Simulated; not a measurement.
In PBE in a plane-wave PAW code, TiSe₂ in the CdI2 type structure (P-3m1) relaxes to a = 3.542 Å, c = 6.712 Å. Ti has 6 nearest neighbours from 2.56 Å (octahedral); Se has 3 nearest neighbours from 2.56 Å (trigonal pyramidal). Its formation energy from the elements is -1.12 eV/atom, with no fitted shifts.

Electronic character: metallic (no gap).

Measured, for comparison: a (Å) 3.536 [temperature not stated; as given in Torbjörn Björkman, The Journal of Chemical Physics (2014), arXiv:1406.2436] against 3.542; c (Å) 5.996 [temperature not stated; as given in Torbjörn Björkman, The Journal of Chemical Physics (2014), arXiv:1406.2436] against 6.712. The calculation is for a static lattice.

The PBE relaxation kept the symmetry of its start. No spin polarisation was allowed. A crystal of weakly bound layers computed without a dispersion correction: the cell and the soft elastic constants depend strongly on that. The references are the lowest solids computed at this level, not always the standard phases. Spin–orbit coupling is left out wherever it is not named.

Potentials: the earlier of the program's two PAW sets.
